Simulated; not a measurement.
We consider chalcopyrite AgAlS2, described by r²SCAN-D4 (PAW).

Settings: plane-wave cutoff 560 eV, 8×8×8 k mesh, Fermi–Dirac smearing 0.01 eV, no spin polarisation, scalar-relativistic PAW data made under PBE.

Shape and atoms are relaxed at each volume.

The direct gap at Γ against volume; x = 100 ln(V/20.969 Å³). One gap is withheld.

| V (Å³/atom) | x | gap (eV) |
|---|---|---|
| 20.130 | -4.08 | ? |
| 20.549 | -2.02 | 2.631 |
| 20.969 | 0.00 | 2.562 |
| 21.388 | 1.98 | 2.496 |
| 21.808 | 3.92 | 2.434 |

Problem. Fit a straight line to the rows shown, give the volume deformation potential and predict the withheld gap.

Solution. Means of the 4 rows: x̄ = 0.970, ȳ = 2.5308 eV. Σ(x − x̄)(y − ȳ) = -0.6506 and Σ(x − x̄)² = 19.604, so the slope is -0.0332 eV per unit of x, and dE_g/d ln V = -3.3 eV. At x = -4.08: 2.5308 + (-0.0332) × (-4.08 − (0.970)) = 2.698 eV. The run gives 2.704 eV, 0.006 eV above the line, as the curve bends the same way over all rows.

Measured, for comparison: band gap 3.6 eV (temperature not stated, no zero-point or thermal correction, direct or pseudo-direct at Γ; as tabulated in Ghosh et al. (2024), arXiv:2401.16805).

Spin–orbit coupling is not included.

Note: the bulk modulus comes from volumes at which shape and atoms were relaxed.
